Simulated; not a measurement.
## Direct gap at Γ of rock-salt ScN: levels of theory against measurement

Reference value: 3.75 eV (measured, temperature not stated, no zero-point or thermal correction, the 2.15 eV also quoted as ScN's direct gap is the one at X, not at Γ; as tabulated in Mu et al. (2021), arXiv:2105.07323).

```
level (code)                   value (eV)  difference (eV)
-----------------------------  ----------  ---------------
BLYP                        2.40            -1.35
RPBE                        2.48            -1.27
r²SCAN                      2.81            -0.94
B3LYP (VWN-RPA form)        4.00            +0.25
HSE06                       3.74            -0.01
PBE0                        4.44            +0.69
r²SCAN0                     4.73            +0.98
r²SCANh                     3.56            -0.19
Hartree–Fock               11.72            +7.97
```

The levels aren't ranked against this reference.

Density-functional gaps are differences of (generalised) Kohn–Sham levels of a static lattice; semilocal ones lie below quasiparticle gaps as a rule. Measured gaps hold zero-point and thermal shifts unless a correction is named.  Values are at the measured cell. Cutoffs and k meshes differ between the levels. The program's density-functional and Hartree–Fock values are scalar-relativistic unless marked +SOC, with PAW data made under PBE.

Differences are worked out from the printed values.

The program is a first-principles code.
